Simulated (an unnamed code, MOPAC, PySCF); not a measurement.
Spectroscopic constants of BH, closed-shell singlet (the spin of the measured ground state).

The constants come from a fifth-degree fit in 1/R (seven points, main isotopes). Runs in def2 and cc sets follow the lowest solution found near the PBE0 minimum. The singlet is held restricted.

Cores are frozen in the correlated methods. CBS: X⁻³ extrapolation of the correlation energy, Hartree–Fock from the larger set. Rows in 6-31G* carry no dispersion term and start afresh at each structure (6-31G* with six Cartesian d functions). The state that AM1 reach isn't checked.

The values were computed with the unnamed code (Gaussian orbitals); MOPAC for AM1 (differences of heats of formation); PySCF for 6-31G* rows. Each number belongs to the level named beside it.

Q: What bond length and harmonic frequency does AM1 give?

A: r_e = 1.220 Å, ω_e = 3083 cm⁻¹.

Q: What bond length and harmonic frequency does HF/6-31G* give?

A: r_e = 1.225 Å, ω_e = 2513 cm⁻¹.

Q: What bond length and harmonic frequency does CCSD(T)/CBS(aug-cc-pVQZ, aug-cc-pV5Z) give, and what D_e (from each atom's lowest state at the same level)?

A: r_e = 1.232 Å, ω_e = 2361 cm⁻¹, D_e = 3.67 eV.

Measured for the ground state: r_e 1.2324 Å [Huber and Herzberg (1979), NIST Chemistry WebBook]. ω_e 2366.7 cm-1, ω_e x_e 49.34 cm-1, B_e 12.026 cm-1, α_e 0.42157 cm-1 [Irikura, J. Phys. Chem. Ref. Data 36, 389 (2007)]. D_0 3.539 ± 0.026 eV (a handbook's tabulated 298 K bond energy less 3RT/2; such tables hold older values) [Luo, bond dissociation energies, CRC Handbook]. dipole 1.27 D [compilation of Liu, Meijer and Pérez-Ríos].

Doubts at one or more of the structures used: a restricted determinant that unrestricted orbitals would lower (CCSD(T)/CBS(aug-cc-pVQZ, aug-cc-pV5Z)).

The unnamed code is an electronic-structure program.
